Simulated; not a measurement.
According to HSE06 (plane waves, PAW), SnO$_{2}$ in the rutile structure (P4_2/mnm) relaxes to a = 4.755 Å, c = 3.188 Å. Sn has 6 nearest neighbours from 2.06 Å (octahedral); O has 3 nearest neighbours from 2.06 Å (trigonal planar).

It is gapped at this level: 2.93 eV (direct). The valence maximum lies at Γ and the conduction minimum at Γ. Gap from HSE06 with spin–orbit coupling: 2.94 eV (at the special points and the edges found without it).

The bulk modulus is 203 GPa. Bader charges are Sn +2.63, O -1.31 e.

Measured, for comparison: a (Å) 4.737 [room temperature; as given in Zenji Hiroi, Progress in Solid State Chemistry (2015), arXiv:1503.02262] against 4.755; c (Å) 3.186 [room temperature; as given in Zenji Hiroi, Progress in Solid State Chemistry (2015), arXiv:1503.02262] against 3.188. The calculation is for a static lattice.

The cell was relaxed with HSE06 under the symmetry of its start. The hybrid was solved on a coarse mesh, the path and, where they were found, the r²SCAN edge points; its band edges are the extreme levels among these. Scalar-relativistic: spin–orbit coupling is off unless named, which matters more the heavier the elements.

Potentials: the earlier of the program's two PAW sets. The files were generated under PBE; for other functionals the program regenerates the frozen cores, and for LDA and PBEsol the local potential too.
